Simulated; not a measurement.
Surface energy of some solids

Method: LDA (PAW). References are estimates for 0 K, extrapolated from measured surface tensions of the liquid metals, so they carry sizeable uncertainties of their own and belong to no single crystal face. The computed values are averages over low-index faces, from relaxed but unreconstructed (1×1) slabs.

Values in J/m².

```tsv
solid	reference	LDA	error (%)
fcc Cu (average)	1.83	1.99	+8.7
bcc V (average)	2.6	2.92	+12.3
fcc Pt (average)	2.49	2.32	-6.8
fcc Al (average)	1.14	1.08	-5.3
fcc Au (average)	1.5	1.31	-12.7
bcc Mo (average)	2.9	3.45	+19.0
fcc Ir (average)	3	3.30	+10.0
```

Over these 7 values the mean error is +3.6 %, the mean absolute error 10.7 % (median 10.0 %), and the worst case bcc Mo (average) at +19.0 %; the value is too high in 4 of 7 cases.

Spin–orbit coupling is left out, also for the solids with elements from indium on (fcc Pt, fcc Au, fcc Ir); its size isn't shown.

Differences are worked out from the printed values.

Each level is taken at its own relaxed cell. The program's density-functional and Hartree–Fock values are scalar-relativistic unless marked +SOC, with PAW data made under PBE.

Not in this set, of the solids of all kinds but layered and molecular ones with a reference value in our tables and a result at some level: 7 for a reference of another kind, counted apart (bcc Ba, fcc Ca, bcc Fe, bcc Nb, fcc Ni and 2 more); 2 for no value at LDA (not run, a failed fit, an unstable or unbound cell, or a value held back for tests); 2 for sources at odds (fcc Pb, bcc W); 1 for a run that failed a test (LDA) (fcc Pd). These can be a level's worst cases. Values held back for tests aren't counted. The metals Ce to Yb are counted apart.

References as tabulated in Patra et al. (2017), arXiv:1702.08515; Mehl and Papaconstantopoulos (1996), arXiv:mtrl-th/9602003.

The program is an electronic-structure code.
